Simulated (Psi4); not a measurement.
# C3H8 (propane): M06-L/def2-SVP

Aim: the energy change on altering one bond length of C3H8 (propane) at M06-L/def2-SVP, from 2 runs. 

The results are computed with Psi4 1.11.

**Experimental background.**

NIST CCCBDB quotes, for the gas: dipole moment 0.08 D.

How close the calculation comes is told below.

### 1 The structure to begin with

C3H8 has 11 atoms, charge 0, and is taken as a singlet. SMILES: `CCC`. The shape is that of a PBE0-D4/def2-TZVP optimisation.

Bond lengths: C1–C2 1.519 Å, C2–C3 1.519 Å, C1–H4 1.094 Å, C1–H5 1.094 Å, C1–H6 1.093 Å, C2–H7 1.095 Å, C2–H8 1.095 Å, C3–H9 1.093 Å, C3–H10 1.094 Å, C3–H11 1.094 Å. Some angles: C1–C2–C3 112.7°, C1–C2–H7 109.5°, C1–C2–H8 109.5°, C3–C2–H7 109.5°, C3–C2–H8 109.5°, C2–C1–H4 111.1°, C2–C1–H5 111.1°, C2–C1–H6 111.7°, C2–C3–H9 111.7°, C2–C3–H10 111.0°.

### 2 A single-point energy at M06-L/def2-SVP

File calc.dat:

```
memory 1.6 GB

molecule m {
  0 1
  C     -0.832500     0.724300    -0.658500
  C     -0.124000     0.185100     0.572600
  C      0.924300    -0.861400     0.234500
  H     -1.340400    -0.077400    -1.202300
  H     -0.122300     1.189000    -1.348600
  H     -1.581700     1.475200    -0.396800
  H      0.347000     1.012100     1.114700
  H     -0.861000    -0.244700     1.259400
  H      1.423000    -1.237800     1.130800
  H      1.692700    -0.448800    -0.425700
  H      0.475000    -1.715700    -0.280200
  symmetry c1
  no_reorient
  no_com
}

set {
  puream               true
  e_convergence        1e-09
  d_convergence        1e-08
  scf_type             pk
  dft_radial_points    99
  dft_spherical_points 590
}

E, wfn = energy("m06-l/def2-SVP", return_wfn=True)
```

Started as:

```bash
$ psi4 -i calc.dat -o calc.out -n 1
```

calc.out:

```text
[...]
  Running in c1 symmetry.
[...]
  Nuclear repulsion =   82.789000547304880
[...]
  Multiplicity = 1
[...]
  Nalpha       = 13
  Nbeta        = 13
[...]
    Number of basis functions: 82
[...]
   @RKS iter   1:  -118.62902334013802   -1.93170e-01   1.01803e-02 ADIIS/DIIS
[...]
   @RKS iter  10:  -119.03339754615838   -2.57216e-12   6.75791e-09 DIIS
[...]
    Orbital Energies [Eh]
    ---------------------
    Doubly Occupied:
       1A    -10.051925     2A    -10.045764     3A    -10.045752
       4A     -0.736029     5A     -0.634806     6A     -0.538233
       7A     -0.416624     8A     -0.398576     9A     -0.363223
      10A     -0.342598    11A     -0.305988    12A     -0.302158
      13A     -0.289537
[...]
  @RKS Final Energy:  -119.03339754615838
   => Energetics <=
    Nuclear Repulsion Energy =             82.7890005473048802
    One-Electron Energy =                -322.0438779471544990
    Two-Electron Energy =                 139.4859883744830711
    DFT Exchange-Correlation Energy =     -19.2645085207918392
    Empirical Dispersion Energy =           0.0000000000000000
    VV10 Nonlocal Energy =                  0.0000000000000000
    Total Energy =                       -119.0333975461583833
[...]
 Multipole Moments:
 ------------------------------------------------------------------------------------
     Multipole            Electronic (a.u.)      Nuclear  (a.u.)        Total (a.u.)
 ------------------------------------------------------------------------------------
 L = 1.  Multiply by 2.5417464519 to convert [e a0] to [Debye]
 Dipole X            :          0.3002343           -0.3040569           -0.0038226
 Dipole Y            :         -0.4476675            0.4533453            0.0056778
 Dipole Z            :         -1.3864041            1.4038775            0.0174734
 Magnitude           :                                                    0.0187662
[...]
```

Wall time 47 s (1 thread of Intel Xeon at 2.70GHz, shared host); peak memory 1 GiB.

### 3 The distorted shape: energy and forces at M06-L/def2-SVP

File job.py:

```python
import psi4

psi4.set_memory('1600 MB')
psi4.set_num_threads(1)
psi4.set_output_file('run.log', False)

mol = psi4.geometry("""
0 1
C     -0.233118     0.123558    -0.867868
C      0.475382    -0.415642     0.363232
C      1.523682    -1.462142     0.025132
H     -0.741018    -0.678142    -1.411668
H      0.477082     0.588258    -1.557968
H     -1.581700     1.475200    -0.396800
H      0.946382     0.411358     0.905332
H     -0.261618    -0.845442     1.050032
H      2.022382    -1.838542     0.921432
H      2.292082    -1.049542    -0.635068
H      1.074382    -2.316442    -0.489568
units angstrom
symmetry c1
""")

psi4.set_options(dict(puream=True, e_convergence=1e-09, d_convergence=1e-08, scf_type='pk', dft_radial_points=99, dft_spherical_points=590))

e = psi4.gradient('m06-l/def2-SVP')
print('gradient / Eh bohr^-1')
print(e.np.round(6))
for k, v in sorted(psi4.core.scalar_variables().items()):
    print(f'{k:45s} {v:18.10f}')
```

Started as:

```bash
$ python job.py
```

run.log (excerpt; [...] marks lines left out):

```text
[...]
  Running in c1 symmetry.
[...]
  Nuclear repulsion =   80.637673575594874
[...]
  Multiplicity = 1
[...]
  Nalpha       = 13
  Nbeta        = 13
[...]
    Number of basis functions: 82
[...]
   @RKS iter   1:  -118.33796104506689   -9.58856e-02   1.13227e-02 DIIS/ADIIS
[...]
   @RKS iter  13:  -118.90871884242432   -7.24754e-13   2.84217e-09 DIIS
[...]
    Orbital Energies [Eh]
    ---------------------
    Doubly Occupied:
       1A    -10.102419     2A    -10.065267     3A    -10.060799
       4A     -0.746864     5A     -0.634325     6A     -0.543808
       7A     -0.429041     8A     -0.392985     9A     -0.364348
      10A     -0.356269    11A     -0.317059    12A     -0.300406
      13A     -0.248294
[...]
  @RKS Final Energy:  -118.90871884242432
   => Energetics <=
    Nuclear Repulsion Energy =             80.6376735755948744
    One-Electron Energy =                -317.4323937625329108
    Two-Electron Energy =                 136.9654436096830068
    DFT Exchange-Correlation Energy =     -19.0794422651692841
    Empirical Dispersion Energy =           0.0000000000000000
    VV10 Nonlocal Energy =                  0.0000000000000000
    Total Energy =                       -118.9087188424243209
[...]
 Multipole Moments:
[...]
  -Total Gradient:
     Atom            X                  Y                   Z
    ------   -----------------  -----------------  -----------------
       1        0.019799597346    -0.021767769993    -0.022950456573
       2        0.011174148294    -0.010414521482     0.002928338497
       3        0.005002055656    -0.004249776324     0.004666758222
       4        0.012653849701    -0.003386361213     0.000564859523
       5        0.004034396772    -0.012361698468     0.001574613976
       6       -0.048995995955     0.049241423623     0.018251587204
       7       -0.001699173420    -0.002639875030    -0.002694523770
       8        0.002243847783     0.001456016361    -0.003177860900
       9       -0.001064116731     0.000633927232    -0.003381378055
      10       -0.003656191231    -0.000419445294     0.002369553660
      11        0.000512081561     0.003905062688     0.001858777803
[...]
```

The script printed:

```text
gradient / Eh bohr^-1
[[ 0.0198   -0.021768 -0.02295 ]
 [ 0.011174 -0.010415  0.002928]
 [ 0.005002 -0.00425   0.004667]
 [ 0.012654 -0.003386  0.000565]
 [ 0.004034 -0.012362  0.001575]
 [-0.048996  0.049241  0.018252]
 [-0.001699 -0.00264  -0.002695]
 [ 0.002244  0.001456 -0.003178]
 [-0.001064  0.000634 -0.003381]
 [-0.003656 -0.000419  0.00237 ]
 [ 0.000512  0.003905  0.001859]]
CURRENT ENERGY                                   -118.9087188424
CURRENT REFERENCE ENERGY                         -118.9087188424
DD SOLVATION ENERGY                                 0.0000000000
DFT FUNCTIONAL TOTAL ENERGY                      -118.9087188424
DFT TOTAL ENERGY                                 -118.9087188424
DFT VV10 ENERGY                                     0.0000000000
DFT XC ENERGY                                     -19.0794422652
GRID ELECTRONS ALPHA                               13.0000001773
GRID ELECTRONS BETA                                13.0000001773
GRID ELECTRONS TOTAL                               26.0000003546
NUCLEAR REPULSION ENERGY                           80.6376735756
ONE-ELECTRON ENERGY                              -317.4323937625
PCM POLARIZATION ENERGY                             0.0000000000
PE ENERGY                                           0.0000000000
SCF ITERATION ENERGY                             -118.9087188424
SCF ITERATIONS                                     13.0000000000
SCF TOTAL ENERGY                                 -118.9087188424
TWO-ELECTRON ENERGY                               136.9654436097
XC GRID RADIAL POINTS                              99.0000000000
XC GRID SPHERICAL POINTS                          590.0000000000
XC GRID TOTAL POINTS                           605933.0000000000
```

Run time: 73 s. Hardware: 1 thread of Intel Xeon at 2.70GHz, shared host; peak memory 0.99 GiB.

### 4 Outcome

Level: M06-L/def2-SVP.

```
                                                         quantity          value
                                        first shape: total energy  -119.03340 Eh
                                       first shape: dipole moment         0.05 D
                                         first shape: HOMO energy       -7.88 eV
                                         first shape: LUMO energy        2.08 eV
                                       first shape: HOMO–LUMO gap        9.96 eV
                                    distorted shape: total energy  -118.90872 Eh
                                   distorted shape: dipole moment         1.40 D
                                     distorted shape: HOMO energy       -6.76 eV
                                     distorted shape: LUMO energy       -2.12 eV
                                   distorted shape: HOMO–LUMO gap        4.64 eV
                        distorted shape: largest force on an atom     3.693 eV/Å
energy change with the C1–H6 bond stretched from 1.093 to 1.967 Å       3.393 eV
```

What this shows: With the C1–H6 bond stretched from 1.093 to 1.967 Å the energy rises by 3.39 eV (327 kJ/mol). The first shape isn't relaxed at this level, so the change isn't measured from a minimum. A restricted reference can't describe the breaking bond well at this length. The measured dipole moment is 0.08 D (NIST CCCBDB); the computed value is 0.03 D (40 %) too low.
